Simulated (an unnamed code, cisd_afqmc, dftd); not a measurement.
System: C₂H₆S, charge 0, singlet. C2H6S (SMILES S(C)C).
B3LYP-D3(BJ)/def2-TZVP minimum from the unnamed code:
```
S
C 1 1.8112
H 2 1.0891 1 107.16
H 2 1.0906 3 108.89 1 -120.22
H 2 1.0906 3 108.89 4 -119.56
C 1 1.8112 2 99.32 3 -180.00
H 6 1.0891 1 107.16 2 180.00
H 6 1.0906 7 108.89 1 120.22
H 6 1.0906 7 108.89 8 119.56
```
Charge 0, spin multiplicity 1.

Quantity: enthalpy of formation at 298 K (by atomisation, with harmonic B3LYP-D3(BJ) thermal terms and the atoms' measured values of the G2/97 table; no spin-orbit terms), in kcal/mol. UHF or UKS for unpaired electrons; spin-orbit terms are left out. Correlated methods leave the cores frozen. Rows without X2C or -DK are non-relativistic. AFQMC/CISD: phaseless, guided by CISD from CCSD amplitudes; bars are statistical, one sigma. Outlying blocks are dropped, and bars are widened where a walk drifts. Over all cases where full CI ran beside it in this data, AFQMC minus full CI had a median of +0.1 mEh and passed +0.4 mEh in a tenth of the cases. CBS(X,Y): correlation extrapolated as X^-3, Hartree-Fock from the larger set. A bracket is a step between two methods taken in the basis named. The functionals are non-relativistic, so their misses hold any scalar relativity. 'core' is core correlation in cc-pwCVTZ (1s frozen past Ne), 'X2C' scalar relativity in cc-pVTZ-DK, both at CCSD(T). For partners of very few electrons the exact lower level stands in for a higher one.

Measured: -8.9 kcal/mol, -37.2 kJ/mol (G2/97 table in ASE (Curtiss et al.)); atomic spin-orbit terms, which the calculations lack, would raise the computed values.

| level | program | enthalpy of formation at 298 K (kcal/mol) | error against that value |
|---|---|---|---|
| B3LYP-D4/def2-TZVPD | unnamed code + dftd4 | -8.7 | 0.2 |
| r2SCANh/def2-TZVPD | unnamed code | -6.1 | 2.8 |
| MP2/cc-pV(Q+d)Z | unnamed code | -6.2 | 2.7 |
| CCSD/cc-pV(T+d)Z | unnamed code | 18.4 | 27.3 |
| CCSDT(Q)/cc-pV(D+d)Z | unnamed code | 46.2 | 55.1 |
| AFQMC/CISD/cc-pV(D+d)Z | cisd_afqmc | 46.3 ± 0.3 | 55.2 |
| CCSD(T)/CBS(cc-pV(T+d)Z,cc-pV(Q+d)Z) + [CCSDT(Q) - CCSD(T)]/cc-pV(D+d)Z + core + X2C | unnamed code | -11.4 | -2.5 |
